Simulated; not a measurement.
We consider rock-salt MgSe, described by Hartree–Fock (plane waves, PAW).

Settings: plane-wave cutoff 460 eV, 8×8×8 k mesh, Fermi–Dirac smearing 0.01 eV, scalar-relativistic PAW data made under PBE.

Computed at the level's own relaxed cell.

Estimate the band gap, bulk modulus B0 and lattice constant a that the calculation returns.


* **band gap**: 8.45 eV (on the SCF k mesh) (indirect)
* **bulk modulus B0**: 63.1 GPa
* **lattice constant a**: 5.572 Å

Measured, for comparison: lattice constant a 5.46 Å (room temperature, no zero-point or thermal correction; as tabulated in Lucero et al. (2012), arXiv:1111.4515). Computed (rounded) less measured: lattice constant a +2.1 %.

Spin–orbit coupling is not included.

Static lattice: no zero-point or thermal effects.
